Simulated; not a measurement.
### Question
Ag (fcc (Cu type), Fm-3m) is relaxed with the unnamed program at the PBE+D3(BJ) level (PAW). What lattice parameters of the conventional cell result?

### Answer
a = 4.073 Å.

Measured, for comparison: a (Å) 4.062 [static lattice; 0 K; as given in Daniel Mejia-Rodriguez, S. B. Trickey, Physical review. B. (2018), arXiv:1807.09216] against 4.073. The calculation is for a static lattice.

Symmetry was held in the PBE+D3(BJ) relaxation. No spin polarisation was allowed. The pairwise dispersion correction was not fitted to metals.

Potentials: the later of the program's two PAW sets.
